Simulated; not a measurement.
# H2O2 (triplet): one geometry, many settings at distance O1–H3 along a hydrogen transfer = 1.000 Å

Aim: run H2O2 (triplet) at one geometry under a spread of methods and options, and see what each costs and gives.

The runs use an electronic-structure code, Gaussian basis; the settings change from run to run.

7 further runs of the same task are left out: 7 that didn't finish.

## Step 1: What is computed

The geometry derives from fragments relaxed apart (PBE0/def2-TZVP) and kept rigid, so it is no stationary point. A hydrogen atom is moved between rigid fragments.

4 atoms, charge 0, spin multiplicity 3.

Atoms are counted from 1 here; the program's logs count them from 0.

Bond lengths: O1–H2 0.960 Å, O1–H3 1.000 Å, H3–O4 1.231 Å. Angles: H2–O1–H3 105.1°, O1–H3–O4 180.0°.

## Step 2: BCCD(T) on UHF/STO-3G

in.yaml reads:

```yaml
crystal:
  periodic: [false, false, false]
  atoms:
    - {symbol: O, position_ang: [-1.071635, -0.027457, 0.000000]}
    - {symbol: H, position_ang: [-1.320944, 0.899119, 0.000000]}
    - {symbol: H, position_ang: [-0.071635, -0.027457, 0.000000]}
    - {symbol: O, position_ang: [1.159365, -0.027457, 0.000000]}
basis:
  gaussian: {orbitals: STO-3G, point_charges: [{charge: -0.50, position_ang: [4.259, 0.370, -0.976]}]}
magnetization: {spin_polarized: true, initial_magnetization: 2}
correlation: {method: bccd_t, electrons: outside_noble_gas}
accuracy: high
scf: {omitted_lower_state_checks: [cluster_reference]}
output: {forces: true}
```

The run is started by

```
$ dft run in.yaml --threads 1 --pin off --events-out ev --progress --plain --max-ram 2393MiB
```

Log, shortened:

```text
Functional definition: HF
  name "HF"
  cite "Fock, Z. Phys. 61, 126 (1930) doi:10.1007/BF01340294"
  parent pbe
[...]
182 factors; integrals over basis functions are off by at most 3.8e-8 eV
[...]
mean field -4047.05272325 eV, -148.7264443886 hartree, gradient 2.3e-8 eV, S^2 2.014879; 8 other end points of the search recorded, 0 dependent functions left out
2 core orbitals not correlated: weight in the atoms' cores, before any rotation towards them, 1.000 or more for the frozen orbitals, at most 0.000 for the correlated occupied ones
reference -4047.05272325 eV, -148.7264443886 hartree; 8, 6 occupied and 2, 4 virtual orbitals, 182 factors
second order -1.03290164 eV of doubles, -0.00000000 eV of singles
cycle   1  -1.30564610 eV  change   -2.7e-1 eV  update   4.0e-2
[...]
cycle  63  -1.46542872 eV  change   3.2e-10 eV  update   1.3e-9
perturbative correction -0.00744564 eV, -0.0002736220 hartree
[...]
Total energy: -4048.52559761 eV, -148.7805715228 hartree
Atom 0 at    -1.071635    -0.027457     0.000000 Å, force    -3.295010    -4.412934     0.020798 eV/Å
Atom 1 at    -1.320944     0.899119     0.000000 Å, force    -0.268497     3.818451    -0.007343 eV/Å
Atom 2 at    -0.071635    -0.027457     0.000000 Å, force    -0.943051     0.525080    -0.026219 eV/Å
Atom 3 at     1.159365    -0.027457     0.000000 Å, force     4.547869     0.067192     0.001075 eV/Å
Dipole moment:     0.239161     0.248312    -0.002390 e Å
Checks for a lower state left out: cluster_reference
```

It took 0.66 s on 1 thread of Arm Neoverse V1, shared host.

From the report: ⟨S²⟩ of the determinant 2.015 (pure triplet: 2.00); correlation -1.4729 eV; largest double amplitude 0.06.

## Step 3: HF/def2-mTZVP

in.yaml reads:

```yaml
crystal:
  periodic: [false, false, false]
  atoms:
    - {symbol: O, position_ang: [-1.071635, -0.027457, 0.000000]}
    - {symbol: H, position_ang: [-1.320944, 0.899119, 0.000000]}
    - {symbol: H, position_ang: [-0.071635, -0.027457, 0.000000]}
    - {symbol: O, position_ang: [1.159365, -0.027457, 0.000000]}
basis:
  gaussian: {orbitals: def2-mTZVP}
magnetization: {spin_polarized: false, initial_magnetization: 2}
hamiltonian: {xc: hf}
output: {orbitals: {seedname: orbitals}}
```

Launched as before.

Log, shortened:

```text
Functional definition: HF
  name "HF"
  cite "Fock, Z. Phys. 61, 126 (1930) doi:10.1007/BF01340294"
  parent pbe
[...]
478 factors; their error is unknown
[...]
mean field -4103.60035465 eV, -150.8045315131 hartree, gradient 6.7e-6 eV, S^2 2.000000; 5 other end points of the search recorded, 0 dependent functions left out
reference -4103.60035465 eV, -150.8045315131 hartree; 10, 8 occupied and 44, 46 virtual orbitals, 478 factors
Total energy: -4103.60035465 eV, -150.8045315131 hartree
```

Run time: 0.93 s. Hardware: 1 thread of Arm Neoverse V1, shared host.

## Step 4: CASSCF(8,6)/def2-SVP

Changes to in.yaml since step 3:

```diff
@@ -8,5 +8,4 @@
 basis:
-  gaussian: {orbitals: def2-mTZVP}
+  gaussian: {orbitals: def2-SVP}
 magnetization: {spin_polarized: false, initial_magnetization: 2}
-hamiltonian: {xc: hf}
-output: {orbitals: {seedname: orbitals}}
+correlation: {active_space: {window: {electrons: 8, orbitals: 6}, states: [{multiplicity: 3, weights: [1, 1]}]}}
```

Same command.

Log, shortened:

```text
Functional definition: HF
  name "HF"
  cite "Fock, Z. Phys. 61, 126 (1930) doi:10.1007/BF01340294"
  parent pbe
[...]
615 factors; integrals over basis functions are off by at most 2.0e-7 eV
[...]
mean field -4098.59767389 eV, -150.6206863863 hartree, gradient 4.2e-6 eV, S^2 2.000000; 13 other end points of the search recorded, 0 dependent functions left out
reference -4098.59767389 eV, -150.6206863863 hartree; 10, 8 occupied and 28, 30 virtual orbitals, 615 factors
state -4099.30298916 eV, -150.6466062443 hartree
state -4099.25974455 eV, -150.6450170342 hartree
[...]
Total energy: -4099.28136686 eV, -150.6458116393 hartree
```

Run time: 4.6 s. Hardware: 1 thread of Arm Neoverse V1, shared host.

From the report: 225 determinants; active occupations (of the averaged states) 2.00, 1.98, 1.50, 1.50, 1.00, 0.02.

## Step 5: The runs in one table

| level | correlated | functions | energy (eV) | time |
| --- | --- | --- | --- | --- |
| BCCD(T) on UHF/STO-3G (beside a point charge) | outside noble gas | 12 | -4048.5256 | 0.66 s |
| HF/def2-mTZVP |  | 54 | -4103.6004 | 0.93 s |
| CASSCF(8,6)/def2-SVP (mean of several states) |  | 38 | -4099.2814 | 4.6 s |

## Step 6: What came out

```
quantity                                                  value
    runs                                                      3
quickest  BCCD(T) on UHF/STO-3G (beside a point charge), 0.66 s
 slowest   CASSCF(8,6)/def2-SVP (mean of several states), 4.6 s
```

Total energies in different bases, with other cores or another treatment of relativity can't be set against each other. CASSCF(8,6)/def2-SVP (mean of several states) took 7 times as long as BCCD(T) on UHF/STO-3G (beside a point charge); the jobs differ in more than the method.
